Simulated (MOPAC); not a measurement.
# RM1 run of CH3O (hydroxymethyl radical)

Aim: a structure relaxation of CH3O (hydroxymethyl radical). 

The results are computed with MOPAC 23.2.5.

9 further runs of the same task are left out: 9 set aside as unsound or not needed.

## (1) The molecule

CH3O has 5 atoms, charge 0, and is taken as a doublet. As SMILES, `[CH2]O`. All atoms were displaced at random from a relaxed shape. The run starts from this shape.

Bond lengths: C1–O2 1.349 Å, C1–H3 1.066 Å, C1–H4 1.097 Å, O2–H5 0.943 Å. Angles: C1–O2–H5 111.4°, O2–C1–H3 115.9°, O2–C1–H4 119.0°, H3–C1–H4 119.7°.

## (2) A geometry optimisation at RM1

Input file input.mop:

```
RM1 GNORM=0.01 DISP CHARGE=0 EF DOUBLET GRADIENTS PRECISE UHF CYCLES=300 AUX(PRECISION=6) T=10M THREADS=1
optimise of CH3O
[CH2]O
C     -0.328686    -0.305643     0.012940
O      0.283074     0.892248     0.118465
H     -1.364977    -0.279545    -0.237117
H      0.270680    -1.187901    -0.242862
H      1.209517     0.793531     0.265921
```

Started as:

```
$ mopac input.mop
```

Q: Predict the results. Wanted: total energy at the end; dipole moment; HOMO energy; LUMO energy; heat of formation; ⟨S²⟩.

**Answer.** As computed:

Level: RM1.

| quantity | value |
| --- | --- |
| total energy at the end | -17.77497 Eh |
| dipole moment | 1.41 D |
| HOMO energy (over α and β) | -8.58 eV |
| LUMO energy (over α and β) | 1.71 eV |
| heat of formation | -25.8 kcal/mol |
| ⟨S²⟩ | 0.755 |

In words: At the final geometry: Bond lengths: C1–O2 1.334 Å, C1–H3 1.079 Å, C1–H4 1.080 Å, O2–H5 0.964 Å. Angles: C1–O2–H5 108.1°, O2–C1–H3 113.5°, O2–C1–H4 124.3°, H3–C1–H4 122.2°. The optimisation took 18 steps and changed the energy by -0.095 eV. The measured heat of formation at 298 K is -3.8 kcal/mol (Active Thermochemical Tables); the method is off by -22.0 kcal/mol.

**Sources of the measured values.**

From Active Thermochemical Tables, for the gas at 298.15 K: heat of formation -3.8 kcal/mol.

The MOPAC run behind this (5 atoms in its input) took 0.04 s (wall time) on one thread of Arm Neoverse V1. The host was shared with other jobs.
